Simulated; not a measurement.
According to DFT-PBEsol with PAW potentials, Cr in the bcc (W type) structure (Im-3m) relaxes to a = 2.814 Å.

Electronic character: metallic (no gap). The magnetic state found is non-magnetic (starting moments vanished).

Measured, for comparison: a (Å) 2.877 [static lattice; 0 K; as given in H. Levämäki, M. P. J. Punkkinen, K. Kokko et al., Physical Review B (2014), arXiv:1402.3671] against 2.814. The calculation is for a static lattice.

The PBEsol relaxation kept the symmetry of its start. The workflow began spin-polarised and lost its moments. Textbook magnetic order: a spin-density-wave antiferromagnet.

Potentials: the earlier of the program's two PAW sets. The files were generated under PBE; for other functionals the program regenerates the frozen cores, and for LDA and PBEsol the local potential too.
